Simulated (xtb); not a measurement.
# C5H8 (methylenecyclobutane): GFN2-xTB

Wanted: vibrational wavenumbers of C5H8 (methylenecyclobutane). 

The calculation is run with xtb 6.7.1 later snapshot.

**Measured values to compare with.**

NIST CCCBDB quotes, for the gas: dipole moment 0.51 D.

The results are compared with them further down.

## Step 1: The molecule

C5H8 has 13 atoms, charge 0, and is taken as a singlet. SMILES: `C=C1CCC1`. Geometry: optimised at GFN2-xTB.

Bond lengths: C1–C2 1.316 Å, C2–C3 1.505 Å, C3–C4 1.540 Å, C2–C5 1.505 Å, C4–C5 1.540 Å, C1–H6 1.077 Å, C1–H7 1.077 Å, C3–H8 1.090 Å, C3–H9 1.090 Å, C4–H10 1.088 Å, C4–H11 1.088 Å, C5–H12 1.090 Å, C5–H13 1.090 Å. Some angles: C1–C2–C3 133.7°, C1–C2–C5 133.7°, C3–C2–C5 92.5°, C2–C3–C4 88.8°, C3–C4–C5 89.8°, C2–C5–C4 88.8°, C2–C1–H6 121.7°, C2–C1–H7 121.7°, C2–C3–H8 114.4°, C2–C3–H9 114.3°.

## Step 2: Vibrational wavenumbers at GFN2-xTB

Contents of input.xyz:

```xyz
13
start
C     -0.83635200     1.76877400     0.36373900
C     -0.28255200     0.59906200     0.12376700
C     -0.46664300    -0.77797200     0.70320500
C      0.61114400    -1.29561000    -0.26762200
C      0.77627800     0.12626400    -0.83602500
H     -1.59869800     1.89045900     1.11527200
H     -0.55091300     2.65270500    -0.18212900
H     -1.46077200    -1.19897300     0.55582400
H     -0.21200100    -0.85855800     1.75958700
H      0.25067200    -2.02653500    -0.98809500
H      1.50055000    -1.68997900     0.21889900
H      0.51211800     0.23631100    -1.88738900
H      1.75716000     0.57403200    -0.67901300
```

On the command line:

```sh
$ xtb input.xyz --hess --raman --uhf 0 --ptb > run.log 2> xtb.err
```

The program printed:

```text
* xtb version 6.7.1
[...]
          :  # basis functions                  28          :
[...]
          :  # electrons                        28          :
[...]
          :  Hamiltonian                  GFN2-xTB          :
[...]
          :  net charge                          0          :
          :  unpaired electrons                  0          :
[...]
   *** convergence criteria satisfied after 9 iterations ***
[...]
         ::                     SUMMARY                     ::
         :::::::::::::::::::::::::::::::::::::::::::::::::::::
         :: total energy             -14.736414157722 Eh    ::
         :: gradient norm              0.000109013127 Eh/a0 ::
         :: HOMO-LUMO gap              5.287004162264 eV    ::
         ::.................................................::
         :: SCC energy               -14.985943610488 Eh    ::
         :: -> isotropic ES            0.002703448229 Eh    ::
         :: -> anisotropic ES          0.003174218305 Eh    ::
         :: -> anisotropic XC          0.010621749247 Eh    ::
         :: -> dispersion             -0.006775205907 Eh    ::
         :: repulsion energy           0.249529452766 Eh    ::
         :: add. restraining           0.000000000000 Eh    ::
         :: total charge               0.000000000000 e     ::
         :::::::::::::::::::::::::::::::::::::::::::::::::::::
[...]
        14        2.0000           -0.3864881             -10.5169 (HOMO)
        15                         -0.1921946              -5.2299 (LUMO)
[...]
     #   Z          covCN         q      C6AA      α(0)
     1   6          2.834    -0.112    30.814     9.097
     2   6          3.173     0.018    27.218     8.522
     3   6          3.973    -0.065    21.676     6.615
     4   6          4.036    -0.055    21.482     6.584
     5   6          3.973    -0.065    21.676     6.615
     6   1          0.926     0.034     2.533     2.489
     7   1          0.926     0.034     2.533     2.489
     8   1          0.925     0.038     2.471     2.458
     9   1          0.925     0.038     2.470     2.458
    10   1          0.925     0.029     2.600     2.521
    11   1          0.925     0.029     2.600     2.522
    12   1          0.925     0.038     2.471     2.458
    13   1          0.925     0.038     2.470     2.458
[...]
molecular dipole:
                 x           y           z       tot (Debye)
 q only:        0.067      -0.141      -0.029
   full:        0.082      -0.173      -0.036       0.495
molecular quadrupole (traceless):
[...]
          | TOTAL ENERGY              -14.736414158086 Eh   |
          | TOTAL ENTHALPY            -14.617103011539 Eh   |
          | TOTAL FREE ENERGY         -14.650663433457 Eh   |
          | GRADIENT NORM               0.000109913018 Eh/α |
[...]
```

Standard error:

```text
normal termination of xtb
```

It took 3.8 s on 1 thread of Arm Neoverse V1, shared host.

## Step 3: Outcome

Level: GFN2-xTB.

| quantity | value |
| --- | --- |
| total energy | -14.73641 Eh |
| dipole moment | 0.49 D |
| HOMO energy | -10.52 eV |
| LUMO energy | -5.23 eV |
| HOMO–LUMO gap | 5.29 eV |
| dispersion energy | -17.79 kJ/mol |
| mean polarisability (D4 model) | 57.3 bohr³ |
| lowest harmonic wavenumber | 69 cm⁻¹ |
| highest harmonic wavenumber | 3118 cm⁻¹ |
| zero-point energy | 297.2 kJ/mol |

In words: All 33 modes are real, so the shape is a minimum at this level. Experiment gives 0.51 D for the dipole moment (NIST CCCBDB), so the computed value is 0.02 D (2.9 %) too low.
